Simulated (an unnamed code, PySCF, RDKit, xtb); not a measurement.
# C3H3N: from the formula to a structure, part 2 of 2

Given the formula C3H3N and nothing else, which arrangement of the atoms is the most stable in the gas at 298.15 K, and what are its properties?

xtb, the unnamed code and PySCF; isolated molecules.

## Step 11: Free energies and the winner

Energies in kcal/mol from c736a; G adds the thermal terms to the CCSD(T)/def2-TZVP energy. The columns left of the relaxed level are at the tight-binding geometries.

```tsv
label	SMILES	spin	GFN2-xTB	HF/STO-3G	r2SCAN-D4/def2-SVP	PBE0-D3(BJ)/def2-SVP	HF/def2-TZVP	MP2/def2-TZVP	CCSD(T)/def2-TZVP	G	share at equilibrium	T1
c736a	C=CC#N	singlet	0.0	0.0	0.0	0.0	0.0	0.0	0.0	0.0	100.0 %	0.014
c259a	[C-]#[N+]C=C	singlet	19.5	22.2	20.1	19.8	17.4	25.1	22.3	22.0	< 0.1 %	0.014
c112a	C=C=C=N	singlet	22.1	65.2	31.2	33.1	45.7	43.4	41.2	40.2	< 0.1 %	0.016
```

Lowest found: c736a, `C=CC#N`, a singlet of point group Cs. Bond lengths: C1–C2 1.338 Å, C2–C3 1.429 Å, C3–N4 1.160 Å, C1–H5 1.093 Å, C1–H6 1.092 Å, C2–H7 1.095 Å. Angles: C1–C2–C3 123.1°, C2–C3–N4 179.1°, C1–C2–H7 121.1°, C3–C2–H7 115.8°, C2–C1–H5 121.6°, C2–C1–H6 120.5°, H5–C1–H6 117.9°.

```xyz
7

C    -0.2153   -1.8122   -1.5088
C     0.7796   -1.2749   -0.7936
C     1.1724    0.0942   -0.9090
N     1.5036    1.2026   -0.9903
H    -0.7870   -1.2217   -2.2288
H    -0.4800   -2.8648   -1.3866
H     1.3470   -1.8747   -0.0745
```

## Step 12: Density, orbitals and dipole (PBE0/def2-TZVPD)

input.yaml reads:

```yaml
crystal:
  periodic: [false, false, false]
  atoms:
    - {symbol: C, position_ang: [-0.215329, -1.812224, -1.508843]}
    - {symbol: C, position_ang: [0.779641, -1.274905, -0.793618]}
    - {symbol: C, position_ang: [1.172378, 0.094241, -0.908976]}
    - {symbol: N, position_ang: [1.503634, 1.202565, -0.990264]}
    - {symbol: H, position_ang: [-0.786972, -1.221699, -2.228836]}
    - {symbol: H, position_ang: [-0.479985, -2.864790, -1.386570]}
    - {symbol: H, position_ang: [1.347022, -1.874697, -0.074531]}
basis:
  gaussian: {orbitals: def2-TZVPD}
hamiltonian: {xc: {name: PBE0}}
output: {forces: true, orbitals: {seedname: orbitals}}
```

Started as:

```sh
$ dft run input.yaml --threads 1 --pin off --max-ram 2610MiB --events-out events.jsonl --progress --plain --runs-dir runs
```

Log (excerpt; [...] marks lines left out):

```text
Warning: RAYON_NUM_THREADS=1 ignored (pool sized by the plan → 1); use --threads N
Functional definition: PBE0
  name "PBE0"
[...]
854 factors; their error is unknown
[...]
mean field -4644.56216196 eV, -170.6845112547 hartree, gradient 4.5e-5 eV, S^2 0.000000; 0 other end points of the search recorded, 0 dependent functions left out
[...]
reference -4644.56219186 eV, -170.6845123534 hartree; 14, 14 occupied and 161, 161 virtual orbitals, 854 factors
Total energy: -4644.56219186 eV, -170.6845123534 hartree
Atom 0 at    -0.215329    -1.812224    -1.508843 Å, force     0.132692     0.107979     0.082538 eV/Å
Atom 1 at     0.779641    -1.274905    -0.793618 Å, force    -0.127258    -0.211034    -0.043402 eV/Å
Atom 2 at     1.172378     0.094241    -0.908976 Å, force     0.153025     0.641369    -0.081699 eV/Å
Atom 3 at     1.503634     1.202565    -0.990264 Å, force    -0.251879    -0.880968     0.074874 eV/Å
Atom 4 at    -0.786972    -1.221699    -2.228836 Å, force     0.175820    -0.175310     0.219589 eV/Å
Atom 5 at    -0.479985    -2.864790    -1.386570 Å, force     0.085106     0.320994    -0.033199 eV/Å
Atom 6 at     1.347022    -1.874697    -0.074531 Å, force    -0.167505     0.196968    -0.218702 eV/Å
Dipole moment:    -0.296250    -0.787978     0.002816 e Å
```

Wall time 13 s (1 thread of AMD EPYC (Zen 3), shared host).

## Step 13: Frequencies after a tight-binding relaxation (GFN2-xTB)

start.xyz reads:

```xyz
7
c736a
C     -0.215329    -1.812224    -1.508843
C      0.779641    -1.274905    -0.793618
C      1.172378     0.094241    -0.908976
N      1.503634     1.202565    -0.990264
H     -0.786972    -1.221699    -2.228836
H     -0.479985    -2.864790    -1.386570
H      1.347022    -1.874697    -0.074531
```

Started as:

```sh
$ xtb start.xyz --gfn 2 --ohess tight
```

Log (excerpt; [...] marks lines left out):

```text
* xtb version 6.7.1
[...]
          :  # basis functions                  19          :
[...]
          :  # electrons                        20          :
[...]
          :  Hamiltonian                  GFN2-xTB          :
[...]
          :  net charge                          0          :
          :  unpaired electrons                  0          :
[...]
   *** convergence criteria satisfied after 11 iterations ***
[...]
   *** GEOMETRY OPTIMIZATION CONVERGED AFTER 8 ITERATIONS ***
[...]
   *** convergence criteria satisfied after 3 iterations ***
[...]
         ::                     SUMMARY                     ::
         :::::::::::::::::::::::::::::::::::::::::::::::::::::
         :: total energy             -10.791133577512 Eh    ::
         :: gradient norm              0.000122046381 Eh/a0 ::
         :: HOMO-LUMO gap              3.963241009708 eV    ::
         ::.................................................::
         :: SCC energy               -11.026148560649 Eh    ::
         :: -> isotropic ES            0.008347080747 Eh    ::
         :: -> anisotropic ES          0.001165252424 Eh    ::
         :: -> anisotropic XC          0.022536523293 Eh    ::
         :: -> dispersion             -0.002875924064 Eh    ::
         :: repulsion energy           0.235014983137 Eh    ::
         :: add. restraining           0.000000000000 Eh    ::
         :: total charge              -0.000000000000 e     ::
         :::::::::::::::::::::::::::::::::::::::::::::::::::::
[...]
        10        2.0000           -0.4277772             -11.6404 (HOMO)
        11                         -0.2821307              -7.6772 (LUMO)
[...]
     #   Z          covCN         q      C6AA      α(0)
     1   6 C        2.849    -0.060    29.475     8.898
     2   6 C        2.886    -0.017    28.440     8.743
     3   6 C        1.907     0.118    28.194     8.575
     4   7 N        0.911    -0.225    25.918     7.363
     5   1 H        0.926     0.061     2.189     2.314
     6   1 H        0.926     0.057     2.236     2.338
     7   1 H        0.925     0.066     2.130     2.282
[...]
          | TOTAL ENERGY              -10.791133577512 Eh   |
          | TOTAL ENTHALPY            -10.736675779647 Eh   |
          | TOTAL FREE ENERGY         -10.767836110559 Eh   |
          | GRADIENT NORM               0.000122041126 Eh/α |
[...]
```

## Step 14: Electronic excitations (TD-B3LYP/def2-SVPD)

An in-house driver calls PySCF's response routines at TD-B3LYP/def2-SVPD; it has no typed input.

Log:

```text
coarse grid: 6184 points
cycle   1  E = -170.6429576028  dE =  3.711e-01  |g| = 3.905e-01  |ddm| = 3.830e+00
cycle   2  E = -170.4814314456  dE =  1.615e-01  |g| = 9.291e-01  |ddm| = 1.457e+00
cycle   3  E = -170.6807515314  dE = -1.993e-01  |g| = 9.126e-02  |ddm| = 1.017e+00
cycle   4  E = -170.6827952101  dE = -2.044e-03  |g| = 2.854e-02  |ddm| = 1.282e-01
cycle   5  E = -170.6829754053  dE = -1.802e-04  |g| = 1.209e-02  |ddm| = 4.957e-02
cycle   6  E = -170.6830176025  dE = -4.220e-05  |g| = 2.484e-03  |ddm| = 1.719e-02
cycle   7  E = -170.6830190608  dE = -1.458e-06  |g| = 5.911e-04  |ddm| = 3.389e-03
final grid: 60736 points
cycle   8  E = -170.7141246163  dE = -1.330e-05  |g| = 2.891e-03  |ddm| = 4.665e-02
cycle   9  E = -170.7141242769  dE =  3.393e-07  |g| = 3.153e-03  |ddm| = 7.977e-03
cycle  10  E = -170.7141268995  dE = -2.623e-06  |g| = 3.839e-04  |ddm| = 3.891e-03
cycle  11  E = -170.7141269290  dE = -2.955e-08  |g| = 1.734e-04  |ddm| = 5.471e-04
cycle  12  E = -170.7141269348  dE = -5.762e-09  |g| = 7.146e-05  |ddm| = 2.129e-04
cycle  13  E = -170.7141269357  dE = -8.912e-10  |g| = 3.372e-05  |ddm| = 8.607e-05
cycle  14  E = -170.7141269360  dE = -3.014e-10  |g| = 3.605e-06  |ddm| = 4.566e-05
converged SCF energy = -170.7141269360

Static polarisability (au): isotropic 42.059, principal 27.662 35.935 62.580

Singlet excitations
state   eV       nm        f      main configurations
  1   6.0770    204.0   0.00000   H-1->L 0.98
  2   6.2237    199.2   0.29096   H->L 0.86
  3   6.8481    181.0   0.00364   H->L+1 0.91
  4   7.0864    175.0   0.00831   H-2->L 0.98
  5   7.8993    157.0   0.01081   H->L+2 0.89
  6   7.9847    155.3   0.16282   H-3->L 0.80
  7   8.0491    154.0   0.00027   H-4->L 0.95
  8   8.3237    149.0   0.00187   H->L+3 0.94

Triplet excitations (Tamm-Dancoff, eV): 3.7106 5.7240 6.1660
```

The roots found:

```tsv
excited state	energy (eV)	strength
1	6.077	0.0000
2	6.224	0.2910
3	6.848	0.0036
4	7.086	0.0083
5	7.899	0.0108
6	7.985	0.1628
7	8.049	0.0003
8	8.324	0.0019
```

## Step 15: NMR shieldings (GIAO PBE0/pcSseg-1)

An in-house driver calls PySCF's response routines at GIAO PBE0/pcSseg-1; it has no typed input.

Log:

```text
coarse grid: 6184 points
cycle   1  E = -170.5418999237  dE =  4.124e-01  |g| = 3.797e-01  |ddm| = 2.434e+00
cycle   2  E = -170.4140197979  dE =  1.279e-01  |g| = 8.554e-01  |ddm| = 9.845e-01
cycle   3  E = -170.5781550908  dE = -1.641e-01  |g| = 7.070e-02  |ddm| = 6.545e-01
cycle   4  E = -170.5792865696  dE = -1.131e-03  |g| = 2.542e-02  |ddm| = 6.666e-02
cycle   5  E = -170.5794379035  dE = -1.513e-04  |g| = 7.670e-03  |ddm| = 2.587e-02
cycle   6  E = -170.5794535850  dE = -1.568e-05  |g| = 2.216e-03  |ddm| = 7.872e-03
cycle   7  E = -170.5794546927  dE = -1.108e-06  |g| = 7.445e-04  |ddm| = 1.872e-03
final grid: 60736 points
cycle   8  E = -170.6026855427  dE = -1.127e-05  |g| = 4.431e-03  |ddm| = 1.537e-02
cycle   9  E = -170.6026860375  dE = -4.948e-07  |g| = 4.320e-03  |ddm| = 6.982e-03
cycle  10  E = -170.6026905183  dE = -4.481e-06  |g| = 7.633e-04  |ddm| = 3.302e-03
cycle  11  E = -170.6026906365  dE = -1.182e-07  |g| = 2.614e-04  |ddm| = 5.800e-04
cycle  12  E = -170.6026906510  dE = -1.453e-08  |g| = 7.674e-05  |ddm| = 2.245e-04
cycle  13  E = -170.6026906521  dE = -1.067e-09  |g| = 3.235e-05  |ddm| = 6.695e-05
cycle  14  E = -170.6026906523  dE = -2.765e-10  |g| = 4.348e-06  |ddm| = 2.759e-05
converged SCF energy = -170.6026906523

GIAO shielding tensors (ppm)
atom      isotropic    diamagn.    paramagn.     s11        s22        s33       span
  0 C       37.757     252.958    -215.202    -95.189     42.011    166.447    261.636
  1 C       67.742     256.228    -188.487    -48.083     89.870    161.438    209.521
  2 C       62.609     260.765    -198.156    -54.653    -50.775    293.254    347.907
  3 N      -59.919     339.822    -399.741   -212.176   -199.854    232.274    444.450
  4 H       24.836      29.500      -4.664     20.737     24.903     28.867      8.129
  5 H       25.008      27.759      -2.750     21.730     25.104     28.192      6.462
  6 H       25.628      28.909      -3.282     23.210     25.697     27.976      4.766
```

Isotropic shieldings (absolute, not shifts):

```tsv
atoms	shielding (ppm)
C1	37.8
C2	67.7
C3	62.6
N4	-59.9
H5	24.84
H6	25.01
H7	25.63
```

## Step 16: The cation at the same geometry (PBE0/def2-TZVPD)

input.yaml reads:

```yaml
basis:
  gaussian:
    orbitals: def2-TZVPD
crystal:
  periodic: [false, false, false]
  atoms:
    - {symbol: C, position_ang: [-0.215329, -1.812224, -1.508843]}
    - {symbol: C, position_ang: [0.779641, -1.274905, -0.793618]}
    - {symbol: C, position_ang: [1.172378, 0.094241, -0.908976]}
    - {symbol: "N", position_ang: [1.503634, 1.202565, -0.990264]}
    - {symbol: H, position_ang: [-0.786972, -1.221699, -2.228836]}
    - {symbol: H, position_ang: [-0.479985, -2.864790, -1.386570]}
    - {symbol: H, position_ang: [1.347022, -1.874697, -0.074531]}
total_charge: 1
magnetization:
  spin_polarized: true
  initial_magnetization: 1
hamiltonian:
  xc: pbe0
```

Started as:

```sh
$ dft run input.yaml --threads 1 --pin off --max-ram 2610MiB --events-out events.jsonl --progress --plain --runs-dir runs
```

Log:

```text
Warning: RAYON_NUM_THREADS=1 ignored (pool sized by the plan → 1); use --threads N
[... 2 set-up lines as earlier in the session ...]
  parameter a = 0.25
  parameter kappa = 0.804
  parameter beta = 0.06672455060314922
  exchange = (1 - a)*pbe_x(kappa = kappa, mu = beta*pi^2/3) + a*exact_x
  correlation = pbe_c(beta = beta)
854 factors; their error is unknown
mean field evaluation 1: about -4627.7350 eV, gradient 3.7e1 eV
mean field evaluation 2: about -4627.3656 eV, gradient 3.7e1 eV
mean field evaluation 4: about -4633.8290 eV, gradient 1.5e0 eV
mean field evaluation 8: about -4633.8529 eV, gradient 2.4e-1 eV
mean field evaluation 16: about -4633.8461 eV, gradient 4.6e-3 eV
mean field -4633.84606078 eV, -170.2907018001 hartree, gradient 1.3e-5 eV, S^2 0.772230; 2 other end points of the search recorded, 0 dependent functions left out
reference -4633.84608709 eV, -170.2907027669 hartree; 14, 13 occupied and 161, 162 virtual orbitals, 854 factors
Total energy: -4633.84608709 eV, -170.2907027669 hartree
```

It took 23 s on 1 thread of AMD EPYC (Zen 3), shared host.

Difference from the parent: 10.72 eV.

## Step 17: The anion at the same geometry (PBE0/def2-TZVPD)

input.yaml reads:

```yaml
crystal:
  periodic: [false, false, false]
  atoms:
    - symbol: C
      position_ang: [-0.215329, -1.812224, -1.508843]
    - symbol: C
      position_ang: [0.779641, -1.274905, -0.793618]
    - symbol: C
      position_ang: [1.172378, 0.094241, -0.908976]
    - symbol: N
      position_ang: [1.503634, 1.202565, -0.990264]
    - symbol: H
      position_ang: [-0.786972, -1.221699, -2.228836]
    - symbol: H
      position_ang: [-0.479985, -2.864790, -1.386570]
    - symbol: H
      position_ang: [1.347022, -1.874697, -0.074531]
basis:
  gaussian: {orbitals: def2-TZVPD}
total_charge: -1
magnetization: {spin_polarized: true, initial_magnetization: 1}
hamiltonian: {xc: {name: PBE0}}
scf: {lower_state_search: "off"}
```

Started as:

```sh
$ dft run input.yaml --threads 1 --pin off --max-ram 2610MiB --events-out events.jsonl --progress --plain --runs-dir runs
```

Log (excerpt; [...] marks lines left out):

```text
Warning: RAYON_NUM_THREADS=1 ignored (pool sized by the plan → 1); use --threads N
[... 2 set-up lines as earlier in the session ...]
[...]
854 factors; their error is unknown
[...]
mean field -4644.30696392 eV, -170.6751328998 hartree, gradient 7.9e-6 eV, S^2 0.756176; 0 other end points of the search recorded, 0 dependent functions left out
reference -4644.30699617 eV, -170.6751340849 hartree; 15, 14 occupied and 160, 161 virtual orbitals, 854 factors
Total energy: -4644.30699617 eV, -170.6751340849 hartree
Checks for a lower state left out: stability, starts, cluster_reference, orbital_swaps, neighbouring_geometries, increment
```

It took 15 s on 1 thread of AMD EPYC (Zen 3), shared host.

Parent less the species with the added electron: -0.26 eV. The extra electron isn't bound at this geometry, so the number measures the basis, not the molecule.

## Step 18: The triplet at the same geometry (PBE0/def2-TZVPD)

input.yaml: that of step 17 with these lines changed.

```diff
@@ -1 +1,4 @@
+basis:
+  gaussian:
+    orbitals: def2-TZVPD
 crystal:
@@ -17,7 +20,6 @@
       position_ang: [1.347022, -1.874697, -0.074531]
-basis:
-  gaussian: {orbitals: def2-TZVPD}
-total_charge: -1
-magnetization: {spin_polarized: true, initial_magnetization: 1}
-hamiltonian: {xc: {name: PBE0}}
-scf: {lower_state_search: "off"}
+magnetization:
+  spin_polarized: true
+  initial_magnetization: 2
+hamiltonian:
+  xc: {name: PBE0}
```

Started as:

```sh
$ dft run input.yaml --threads 1 --pin off --max-ram 2610MiB --events-out events.jsonl --progress --plain --runs-dir runs
```

Log (excerpt; [...] marks lines left out):

```text
Warning: RAYON_NUM_THREADS=1 ignored (pool sized by the plan → 1); use --threads N
[... 7 set-up lines as earlier in the session ...]
854 factors; their error is unknown
mean field evaluation 1: about -4635.9992 eV, gradient 3.3e1 eV
mean field evaluation 2: about -4635.7650 eV, gradient 3.4e1 eV
mean field evaluation 4: about -4640.8763 eV, gradient 3.2e0 eV
mean field evaluation 8: about -4640.9395 eV, gradient 2.0e-1 eV
mean field evaluation 16: about -4640.9395 eV, gradient 5.0e-4 eV
mean field -4640.93952731 eV, -170.5513818867 hartree, gradient 3.7e-5 eV, S^2 2.021392; 0 other end points of the search recorded, 0 dependent functions left out
reference -4640.93955893 eV, -170.5513830488 hartree; 15, 13 occupied and 160, 162 virtual orbitals, 854 factors
Total energy: -4640.93955893 eV, -170.5513830488 hartree
```

Run time: 18 s. Hardware: 1 thread of AMD EPYC (Zen 3), shared host.

It lies 3.62 eV above the singlet.

## Step 19: Stability of the closed-shell solution (PBE0/def2-SVP)

job.py reads:

```python
from pyscf import gto, dft

mol = gto.M(
    atom='''
C   -0.215329  -1.812224  -1.508843
C    0.779641  -1.274905  -0.793618
C    1.172378   0.094241  -0.908976
N    1.503634   1.202565  -0.990264
H   -0.786972  -1.221699  -2.228836
H   -0.479985  -2.864790  -1.386570
H    1.347022  -1.874697  -0.074531
''',
    max_memory=1860,
    basis='def2-svp',
    verbose=3,
    charge=0,
)

mf = dft.RKS(mol, xc='pbe0')
mf = mf.density_fit(auxbasis='def2-universal-jkfit')
mf.grids.level = 3
mf.max_cycle = 100
mf.kernel()
if not mf.converged:
    mf = mf.newton().run(mf.mo_coeff, mf.mo_occ)

e_final = mf.e_tot
print('Final energy', e_final)
mo_i, mo_e, stable_i, stable_e = mf.stability(internal=True, external=True, return_status=True)
print('stable: internal', stable_i, 'external', stable_e)
```

Started as:

```sh
$ OMP_NUM_THREADS=1 python job.py
```

Log:

```text
converged SCF energy = -170.494356644005
Final energy -170.49435664400482
<class 'pyscf.df.df_jk.DFRKS'> wavefunction is stable in the internal stability analysis
<class 'pyscf.df.df_jk.DFRKS'> wavefunction is stable in the real -> complex stability analysis
<class 'pyscf.df.df_jk.DFRKS'> wavefunction is stable in the RHF/RKS -> UHF/UKS stability analysis
stable: internal True external True
```

## Step 20: Outcome

What follows sums up all 2 parts.

```
                                                       quantity                                                                     value
                                         lowest structure found                                                       C=CC#N, singlet, Cs
                                                  next finalist                          [C-]#[N+]C=C, singlet, 22.0 kcal/mol higher in G
                      share at equilibrium, among the finalists                                                                   100.0 %
                                                         funnel  63 starts, 52 minima at GFN2-xTB, 13 screening runs, 3 relaxed, 3 ranked
harmonic wavenumbers, lowest and highest (PBE0-D3(BJ)/def2-SVP)                                                         232 and 3293 cm⁻¹
                            rotational constants, same geometry                                                1.682, 0.1648, 0.1501 cm⁻¹
                                dipole moment (PBE0/def2-TZVPD)                                                                    4.04 D
                                  HOMO energy (PBE0/def2-TZVPD)                                                                  -8.45 eV
                                  LUMO energy (PBE0/def2-TZVPD)                                                                  -1.79 eV
                                HOMO–LUMO gap (PBE0/def2-TZVPD)                                                                   6.66 eV
                         lowest excitation (TD-B3LYP/def2-SVPD)                                                       6.08 eV (f = 0.000)
                   strongest of the states computed, same level                                                       6.22 eV (f = 0.291)
            lowest triplet excitation, same level, Tamm-Dancoff                                                                   3.71 eV
                                     vertical ionisation energy                                                                  10.72 eV
                                     vertical electron affinity                        -0.26 eV (unbound: the value depends on the basis)
                                  vertical triplet less singlet                                                                  +3.62 eV
```

In words: `C=CC#N` comes out lowest. The margin of 22.0 kcal/mol over the next finalist is beyond the usual error of the last level; it says nothing of structures that weren't ranked. GFN2-xTB, HF/STO-3G, r2SCAN-D4/def2-SVP, PBE0-D3(BJ)/def2-SVP, HF/def2-TZVP and MP2/def2-TZVP already put its bonding pattern lowest among the structures in one piece. Measured dipole moment: 3.882 D (NIST CCCBDB Release 22 (SRD 101), experimental dipoles); the calculated dipole moment, 4.04 D, differs by +0.16 D. The search is not exhaustive (a finite list of starts, one conformer a finalist), so a lower isomer can't be ruled out. Patterns outside the rules of the enumeration were met only by chance. The lowest isomer need not be the one that is made and kept in a bottle, which depends on barriers.
